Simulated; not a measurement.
**NH₃+ (doublet): one geometry, many settings at scale of all distances = 1.000**

Aim: run NH₃+ (doublet) at one geometry under a spread of methods and options, and see what each costs and gives.

The runs use an electronic-structure code, Gaussian basis; the settings change from run to run.

12 further runs of the same task are left out: 8 that didn't finish, 4 set aside as unsound or not needed.

## (1) The system

The geometry derives from a PBE0/def2-TZVP stationary point (not a proven minimum). All distances are scaled together.

4 atoms, charge 1, spin multiplicity 2.

Atoms are counted from 1 here; the program's logs count them from 0.

Bond lengths: N1–H2 1.024 Å, N1–H3 1.024 Å, N1–H4 1.024 Å. Angles: H2–N1–H3 120.0°, H2–N1–H4 120.0°, H3–N1–H4 120.0°.

## (2) CASCI(7,5)/def2-SVP

in.yaml

```yaml
crystal:
  periodic: [false, false, false]
  atoms:
    - {symbol: N, position_ang: [0.000000, 0.000000, 0.000000]}
    - {symbol: H, position_ang: [1.024021, 0.013755, -0.000070]}
    - {symbol: H, position_ang: [-0.523923, 0.879946, -0.002762]}
    - {symbol: H, position_ang: [-0.500098, -0.893701, 0.002832]}
basis:
  gaussian: {orbitals: def2-SVP, fitting: {mean_field: def2-universal-jkfit}}
total_charge: 1
magnetization: {spin_polarized: false, initial_magnetization: 1}
correlation: {active_space: {window: {electrons: 7, orbitals: 5}, fixed_orbitals: true}}
```

On the command line:

```console
$ dft run in.yaml --threads 1 --pin off --events-out ev --progress --plain --max-ram 2393MiB
```

What it wrote:

```text
Functional definition: HF
  name "HF"
  cite "Fock, Z. Phys. 61, 126 (1930) doi:10.1007/BF01340294"
  parent pbe
  exchange = exact_x
  correlation = 0
131 factors; integrals over basis functions are off by at most 2.1e-1 eV
mean field evaluation 1: about -1517.6232 eV, gradient 2.8e1 eV
mean field evaluation 2: about -1519.0241 eV, gradient 1.0e1 eV
mean field evaluation 4: about -1519.2832 eV, gradient 1.2e-1 eV
mean field -1519.28324947 eV, -55.8326296108 hartree, gradient 2.6e-6 eV, S^2 0.750000; 0 other end points of the search recorded, 0 dependent functions left out
reference -1519.28324947 eV, -55.8326296108 hartree; 5, 4 occupied and 24, 25 virtual orbitals, 131 factors
state -1519.34188742 eV, -55.8347845156 hartree
Total energy: -1519.34188742 eV, -55.8347845156 hartree
```

Wall time 0.06 s (1 thread of Intel Xeon Platinum 8488C, shared host).

From the report: 13 determinants; active occupations 2.00, 2.00, 2.00, 1.00, 0.00.

## (3) CISDT/STO-3G

in.yaml: that of step 2 with these lines changed.

```diff
@@ -8,5 +8,5 @@
 basis:
-  gaussian: {orbitals: def2-SVP, fitting: {mean_field: def2-universal-jkfit}}
+  gaussian: {orbitals: STO-3G}
 total_charge: 1
 magnetization: {spin_polarized: false, initial_magnetization: 1}
-correlation: {active_space: {window: {electrons: 7, orbitals: 5}, fixed_orbitals: true}}
+correlation: {active_space: {ras: {orbitals: [3, 1, 3], electrons: 7, max_holes: 3, max_particles: 3}, fixed_orbitals: true}}
```

The command is unchanged.

What it wrote:

```text
Functional definition: HF
  name "HF"
  cite "Fock, Z. Phys. 61, 126 (1930) doi:10.1007/BF01340294"
  parent pbe
  exchange = exact_x
  correlation = 0
100 factors; integrals over basis functions are off by at most 5.4e-6 eV
mean field evaluation 1: about -1501.9129 eV, gradient 7.3e0 eV
mean field evaluation 2: about -1501.9203 eV, gradient 7.3e0 eV
mean field evaluation 4: about -1502.0657 eV, gradient 5.3e-2 eV
mean field evaluation 8: about -1502.0656 eV, gradient 9.7e-6 eV
mean field -1502.06557314 eV, -55.1998916764 hartree, gradient 9.7e-6 eV, S^2 0.750000; 0 other end points of the search recorded, 0 dependent functions left out
reference -1502.06557314 eV, -55.1998916764 hartree; 5, 4 occupied and 3, 4 virtual orbitals, 100 factors
state -1503.68915489 eV, -55.2595572050 hartree
Total energy: -1503.68915489 eV, -55.2595572050 hartree
```

It took 0.06 s on 1 thread of Intel Xeon Platinum 8488C, shared host.

From the report: 228 determinants.

## (4) CASSCF(1,8)/6-31G

in.yaml: that of step 3 with these lines changed.

```diff
@@ -8,5 +8,8 @@
 basis:
-  gaussian: {orbitals: STO-3G}
+  gaussian: {orbitals: 6-31G, point_charges: [{charge: 0.50, position_ang: [5.134, 0.075, 0.439]}]}
 total_charge: 1
 magnetization: {spin_polarized: false, initial_magnetization: 1}
-correlation: {active_space: {ras: {orbitals: [3, 1, 3], electrons: 7, max_holes: 3, max_particles: 3}, fixed_orbitals: true}}
+correlation: {active_space: {window: {electrons: 1, orbitals: 8}}}
+accuracy: high
+scf: {lower_state_search: off}
+output: {forces: true}
```

Launched as before.

What it wrote, cut to the lines that bear on the results:

```text
Functional definition: HF
  name "HF"
  cite "Fock, Z. Phys. 61, 126 (1930) doi:10.1007/BF01340294"
  parent pbe
[...]
348 factors; integrals over basis functions are off by at most 2.9e-9 eV
[...]
mean field -1518.48812915 eV, -55.8034094779 hartree, gradient 1.1e-8 eV, S^2 0.750000; 0 other end points of the search recorded, 0 dependent functions left out
reference -1518.48812915 eV, -55.8034094779 hartree; 5, 4 occupied and 10, 11 virtual orbitals, 348 factors
state -1518.48812915 eV, -55.8034094779 hartree
[...]
Total energy: -1518.48812915 eV, -55.8034094779 hartree
Atom 0 at     0.000000     0.000000     0.000000 Å, force     0.059914     0.000904     0.004071 eV/Å
Atom 1 at     1.024021     0.013755    -0.000070 Å, force    -0.905669    -0.012430    -0.018289 eV/Å
Atom 2 at    -0.523923     0.879946    -0.002762 Å, force     0.287369    -0.552298    -0.004565 eV/Å
Atom 3 at    -0.500098    -0.893701     0.002832 Å, force     0.272489     0.559623    -0.008067 eV/Å
Dipole moment:    -0.020097    -0.000285    -0.000574 e Å
Checks for a lower state left out: stability, starts, cluster_reference, orbital_swaps, neighbouring_geometries, increment
```

Wall time 0.15 s (1 thread of Intel Xeon Platinum 8488C, shared host).

From the report: 8 determinants; active occupations 1.00, 0.00, 0.00, 0.00, 0.00, 0.00, 0.00, 0.00. With so small a space the active step adds no correlation: the energy is the mean field's.

## (5) CASCI(3,8)/6-31G

in.yaml

```yaml
crystal:
  periodic: [false, false, false]
  atoms:
    - {symbol: N, position_ang: [0.000000, 0.000000, 0.000000]}
    - {symbol: H, position_ang: [1.024021, 0.013755, -0.000070]}
    - {symbol: H, position_ang: [-0.523923, 0.879946, -0.002762]}
    - {symbol: H, position_ang: [-0.500098, -0.893701, 0.002832]}
basis:
  gaussian: {orbitals: 6-31G, point_charges: [{charge: 0.50, position_ang: [5.225, -0.125, 0.675]}]}
total_charge: 1
magnetization: {spin_polarized: false, initial_magnetization: 1}
correlation: {active_space: {window: {electrons: 3, orbitals: 8}, fixed_orbitals: true}}
```

The command is unchanged.

What it wrote:

```text
Functional definition: HF
  name "HF"
  cite "Fock, Z. Phys. 61, 126 (1930) doi:10.1007/BF01340294"
  parent pbe
  exchange = exact_x
  correlation = 0
228 factors; integrals over basis functions are off by at most 3.2e-4 eV
mean field evaluation 1: about -1517.0200 eV, gradient 2.7e1 eV
mean field evaluation 2: about -1517.0195 eV, gradient 2.7e1 eV
mean field evaluation 4: about -1518.5176 eV, gradient 1.2e0 eV
mean field evaluation 8: about -1518.5216 eV, gradient 1.7e-4 eV
mean field -1518.52161721 eV, -55.8046401417 hartree, gradient 1.8e-6 eV, S^2 0.750000; 0 other end points of the search recorded, 0 dependent functions left out
reference -1518.52161721 eV, -55.8046401417 hartree; 5, 4 occupied and 10, 11 virtual orbitals, 228 factors
state -1518.77164571 eV, -55.8138285194 hartree
Total energy: -1518.77164571 eV, -55.8138285194 hartree
```

Wall time 0.09 s (1 thread of Intel Xeon Platinum 8488C, shared host).

From the report: 224 determinants; active occupations 1.99, 1.00, 0.01, 0.00, 0.00, 0.00, 0.00, 0.00.

## (6) BCCD on UHF/def2-TZVP

in.yaml

```yaml
crystal:
  periodic: [false, false, false]
  atoms:
    - {symbol: N, position_ang: [0.000000, 0.000000, 0.000000]}
    - {symbol: H, position_ang: [1.024021, 0.013755, -0.000070]}
    - {symbol: H, position_ang: [-0.523923, 0.879946, -0.002762]}
    - {symbol: H, position_ang: [-0.500098, -0.893701, 0.002832]}
basis:
  gaussian: {orbitals: def2-TZVP}
total_charge: 1
magnetization: {spin_polarized: true, initial_magnetization: 1}
hamiltonian: {pseudopotentials: {relativity: scalar}}
correlation: {method: bccd, electrons: outside_noble_gas}
```

Launched as before.

What it wrote, cut to the lines that bear on the results:

```text
Functional definition: HF
  name "HF"
  cite "Fock, Z. Phys. 61, 126 (1930) doi:10.1007/BF01340294"
  parent pbe
[...]
350 factors; integrals over basis functions are off by at most 2.0e-3 eV
[...]
mean field -1521.94306889 eV, -55.9303761715 hartree, gradient 1.0e-6 eV, S^2 0.761274; 0 other end points of the search recorded, 0 dependent functions left out
1 core orbitals not correlated: weight in the atoms' cores, before any rotation towards them, 1.000 or more for the frozen orbitals, at most 0.000 for the correlated occupied ones
reference -1521.94306889 eV, -55.9303761715 hartree; 4, 3 occupied and 44, 45 virtual orbitals, 350 factors
second order -4.65045914 eV of doubles, -0.00000000 eV of singles
cycle   1  -5.04224691 eV  change   -3.9e-1 eV  update   3.5e-2
[...]
cycle   9  -5.18403668 eV  change   -4.1e-6 eV  update   3.1e-6
Total energy: -1527.12710557 eV, -56.1208860058 hartree
Relativity: scalar
```

It took 0.84 s on 1 thread of Intel Xeon Platinum 8488C, shared host.

From the report: ⟨S²⟩ of the determinant 0.761 (pure doublet: 0.75); correlation -5.1840 eV; largest double amplitude 0.03.

## (7) CCSDT on ROHF/6-31G

in.yaml

```yaml
crystal:
  periodic: [false, false, false]
  atoms:
    - {symbol: N, position_ang: [0.000000, 0.000000, 0.000000]}
    - {symbol: H, position_ang: [1.024021, 0.013755, -0.000070]}
    - {symbol: H, position_ang: [-0.523923, 0.879946, -0.002762]}
    - {symbol: H, position_ang: [-0.500098, -0.893701, 0.002832]}
basis:
  gaussian: {orbitals: 6-31G}
total_charge: 1
magnetization: {spin_polarized: false, initial_magnetization: 1}
correlation: {method: ccsdt, electrons: outside_noble_gas}
accuracy: high
scf: {lower_state_search: light}
output: {forces: true}
```

Launched as before.

What it wrote, cut to the lines that bear on the results:

```text
Functional definition: HF
  name "HF"
  cite "Fock, Z. Phys. 61, 126 (1930) doi:10.1007/BF01340294"
  parent pbe
[...]
348 factors; integrals over basis functions are off by at most 8.9e-9 eV
[...]
mean field -1519.91023183 eV, -55.8556707877 hartree, gradient 1.1e-8 eV, S^2 0.750000; 0 other end points of the search recorded, 0 dependent functions left out
1 core orbitals not correlated: weight in the atoms' cores, before any rotation towards them, 1.000 or more for the frozen orbitals, at most 0.000 for the correlated occupied ones
reference -1519.91023183 eV, -55.8556707877 hartree; 4, 3 occupied and 10, 11 virtual orbitals, 348 factors
second order -2.38232107 eV of doubles, -0.04108948 eV of singles
cycle   1  -2.73501985 eV  change   -3.1e-1 eV  update   3.9e-2
[...]
cycle  19  -2.92144268 eV  change   2.7e-10 eV  update  4.5e-10
[...]
Total energy: -1522.83167451 eV, -55.9630318260 hartree
Atom 0 at     0.000000     0.000000     0.000000 Å, force     0.000009     0.000000    -0.000000 eV/Å
Atom 1 at     1.024021     0.013755    -0.000070 Å, force     0.223313     0.003000    -0.000015 eV/Å
Atom 2 at    -0.523923     0.879946    -0.002762 Å, force    -0.114259     0.191904    -0.000602 eV/Å
Atom 3 at    -0.500098    -0.893701     0.002832 Å, force    -0.109063    -0.194904     0.000618 eV/Å
Dipole moment:     0.000000     0.000000    -0.000000 e Å
```

Run time: 1.2 s. Hardware: 1 thread of Intel Xeon Platinum 8488C, shared host.

From the report: correlation -2.9214 eV; T1 0.015; largest double amplitude 0.04.

## (8) CASSCF(1,2)/cc-pVDZ

in.yaml: that of step 7 with these lines changed.

```diff
@@ -8,8 +8,6 @@
 basis:
-  gaussian: {orbitals: 6-31G}
+  gaussian: {orbitals: cc-pVDZ}
 total_charge: 1
 magnetization: {spin_polarized: false, initial_magnetization: 1}
-correlation: {method: ccsdt, electrons: outside_noble_gas}
-accuracy: high
-scf: {lower_state_search: light}
+correlation: {active_space: {window: {electrons: 1, orbitals: 2}, states: [{multiplicity: 2, weights: [1, 1]}]}}
 output: {forces: true}
```

The command is unchanged.

What it wrote, cut to the lines that bear on the results:

```text
Functional definition: HF
  name "HF"
  cite "Fock, Z. Phys. 61, 126 (1930) doi:10.1007/BF01340294"
  parent pbe
[...]
520 factors; integrals over basis functions are off by at most 1.4e-7 eV
[...]
mean field -1520.58022263 eV, -55.8802924953 hartree, gradient 5.4e-7 eV, S^2 0.750000; 0 other end points of the search recorded, 0 dependent functions left out
reference -1520.58022263 eV, -55.8802924953 hartree; 5, 4 occupied and 24, 25 virtual orbitals, 520 factors
state -1520.32639834 eV, -55.8709646249 hartree
state -1508.68374682 eV, -55.4431050730 hartree
[...]
Total energy: -1514.50507258 eV, -55.6570348489 hartree
Atom 0 at     0.000000     0.000000     0.000000 Å, force     0.000004     0.000000    -0.000000 eV/Å
Atom 1 at     1.024021     0.013755    -0.000070 Å, force     2.179235     0.029272    -0.000149 eV/Å
Atom 2 at    -0.523923     0.879946    -0.002762 Å, force    -1.114971     1.872631    -0.005878 eV/Å
Atom 3 at    -0.500098    -0.893701     0.002832 Å, force    -1.064269    -1.901904     0.006027 eV/Å
Dipole moment:    -0.000000    -0.000000     0.000000 e Å
```

Wall time 0.21 s (1 thread of Intel Xeon Platinum 8488C, shared host).

From the report: 2 determinants; active occupations (of the averaged states) 0.50, 0.50.

## (9) HF/6-31G

in.yaml: that of step 8 with these lines changed.

```diff
@@ -8,6 +8,7 @@
 basis:
-  gaussian: {orbitals: cc-pVDZ}
+  gaussian: {orbitals: 6-31G}
 total_charge: 1
 magnetization: {spin_polarized: false, initial_magnetization: 1}
-correlation: {active_space: {window: {electrons: 1, orbitals: 2}, states: [{multiplicity: 2, weights: [1, 1]}]}}
-output: {forces: true}
+hamiltonian: {xc: hf}
+accuracy: high
+output: {forces: true, orbitals: {seedname: orbitals}}
```

Same command.

What it wrote, cut to the lines that bear on the results:

```text
Functional definition: HF
  name "HF"
  cite "Fock, Z. Phys. 61, 126 (1930) doi:10.1007/BF01340294"
  parent pbe
[...]
348 factors; integrals over basis functions are off by at most 8.9e-9 eV
[...]
mean field -1519.91023183 eV, -55.8556707877 hartree, gradient 1.1e-8 eV, S^2 0.750000; 0 other end points of the search recorded, 0 dependent functions left out
[...]
reference -1519.91023183 eV, -55.8556707877 hartree; 5, 4 occupied and 10, 11 virtual orbitals, 348 factors
Total energy: -1519.91023183 eV, -55.8556707877 hartree
Atom 0 at     0.000000     0.000000     0.000000 Å, force     0.000008     0.000000    -0.000000 eV/Å
Atom 1 at     1.024021     0.013755    -0.000070 Å, force    -0.691488    -0.009288     0.000047 eV/Å
Atom 2 at    -0.523923     0.879946    -0.002762 Å, force     0.353784    -0.594188     0.001865 eV/Å
Atom 3 at    -0.500098    -0.893701     0.002832 Å, force     0.337696     0.603477    -0.001912 eV/Å
Dipole moment:     0.000000     0.000000    -0.000000 e Å
```

Wall time 0.15 s (1 thread of Intel Xeon Platinum 8488C, shared host).

## (10) NEVPT4(SD)(9,7)/6-31G

in.yaml: that of step 9 with these lines changed.

```diff
@@ -11,4 +11,2 @@
 magnetization: {spin_polarized: false, initial_magnetization: 1}
-hamiltonian: {xc: hf}
-accuracy: high
-output: {forces: true, orbitals: {seedname: orbitals}}
+correlation: {method: fic_nevpt4_sd, electrons: all, active_space: {window: {electrons: 9, orbitals: 7}}}
```

The command is unchanged.

What it wrote:

```text
Functional definition: HF
  name "HF"
  cite "Fock, Z. Phys. 61, 126 (1930) doi:10.1007/BF01340294"
  parent pbe
  exchange = exact_x
  correlation = 0
228 factors; integrals over basis functions are off by at most 3.2e-4 eV
mean field evaluation 1: about -1518.4081 eV, gradient 2.7e1 eV
mean field evaluation 2: about -1518.4076 eV, gradient 2.7e1 eV
mean field evaluation 4: about -1519.9064 eV, gradient 1.2e0 eV
mean field evaluation 8: about -1519.9103 eV, gradient 1.6e-4 eV
mean field -1519.91034574 eV, -55.8556749736 hartree, gradient 1.5e-6 eV, S^2 0.750000; 0 other end points of the search recorded, 0 dependent functions left out
reference -1519.91034574 eV, -55.8556749736 hartree; 5, 4 occupied and 10, 11 virtual orbitals, 228 factors
state -1521.13437029 eV, -55.9006570462 hartree
state -1521.13437029 eV, -55.9006570462 hartree; corrected -1522.80607714 eV, -55.9620911398 hartree
Total energy: -1522.80607714 eV, -55.9620911398 hartree
```

It took 1.5 s on 1 thread of Intel Xeon Platinum 8488C, shared host.

From the report: 345 determinants; active occupations 2.00, 2.00, 1.98, 1.98, 1.00, 0.02, 0.02.

## (11) The runs in one table

Where basis and cores are those of an earlier FCI/6-31G run (-1522.8362 eV), and the state is the same kind, the miss against it is given.

| level | correlated | functions | energy (eV) | from FCI (meV) | time |
| --- | --- | --- | --- | --- | --- |
| CASCI(7,5)/def2-SVP |  | 29 | -1519.3419 |  | 0.06 s |
| CISDT/STO-3G | outside noble gas | 8 | -1503.6892 |  | 0.06 s |
| CASSCF(1,8)/6-31G (beside a point charge) |  | 15 | -1518.4881 |  | 0.15 s |
| CASCI(3,8)/6-31G (beside a point charge) |  | 15 | -1518.7716 |  | 0.09 s |
| BCCD on UHF/def2-TZVP (relativity set) | outside noble gas | 49 | -1527.1271 |  | 0.84 s |
| CCSDT on ROHF/6-31G | outside noble gas | 15 | -1522.8317 | 4.6 | 1.2 s |
| CASSCF(1,2)/cc-pVDZ (mean of several states) |  | 29 | -1514.5051 |  | 0.21 s |
| HF/6-31G |  | 15 | -1519.9102 | 2926.0 | 0.15 s |
| NEVPT4(SD)(9,7)/6-31G | all | 15 | -1522.8061 |  | 1.5 s |

## (12) What came out

```
quantity                         value
    runs                             9
quickest   CASCI(7,5)/def2-SVP, 0.06 s
 slowest  NEVPT4(SD)(9,7)/6-31G, 1.5 s
```

In words: Total energies in different bases, with other cores or another treatment of relativity can't be set against each other. NEVPT4(SD)(9,7)/6-31G took 25 times as long as CASCI(7,5)/def2-SVP; the jobs differ in more than the method. Hartree-Fock, CASSCF and CASCI lack dynamic correlation by design.
